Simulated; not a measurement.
AlAs (zinc blende, F-43m), the unnamed program at the PBE level (PAW), all energies at zero smearing, with the estimated change up to a 700 eV cutoff added, with one set of potentials and settings (totals compare only within such a set). Cell of 2 atoms (1 Al, 1 As): -5394.624 eV.

```csv
element,reference phase,E (eV/atom)
Al,"Fm-3m, 1 atoms in the cell",-537.5055
As,"R-3m, 2 atoms in the cell",-4856.1443
```

Formation energy per atom, worked out: (-5394.624 − 1×(-537.5055) − 1×(-4856.1443))/2 = -0.487 eV/atom (-47 kJ per mol of atoms), at 0 K, without zero-point energy or fitted corrections.

Measured, for comparison: ΔH_f (eV/atom) -0.61 [room temperature; 298 K; as given in Yubo Zhang, Daniil A. Kitchaev, Julia Yang et al., npj Computational Materials (2018), doi:10.1038/s41524-018-0065-z] against -0.49. The calculation is for a static lattice.

The cell was relaxed with PBE under the symmetry of its start. The references are the lowest solids computed at this level, not always the standard phases.

Potentials: the earlier of the program's two PAW sets.
